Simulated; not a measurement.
Rock-salt KI was calculated with PBEsol (plane waves, PAW).

Total energies, extrapolated to zero smearing (they compare only within this program, potentials and cutoff):

```csv
system,energy (eV/atom)
"rock-salt KI, relaxed",-4475.6282
bcc K,-1516.0283
solid iodine,-7432.2896
```

Work out the enthalpy of formation per atom.

ΔH_f ≈ ΔE = -4475.6282 − [1 × (-1516.0283) + 1 × (-7432.2896)]/2 = -1.469 eV/atom (0 K, no vibrations). The reference value is -1.699 eV/atom (measured, 298 K, copied from a table, unchecked, no zero-point or thermal correction; as tabulated in Wang et al. (2021), doi:10.1038/s41598-021-94550-5), a difference of +0.230 eV/atom.

Spin–orbit coupling is left out; its size isn't shown.

The PAW data were made under PBE.

The program is a quantum-chemistry and plane-wave code.
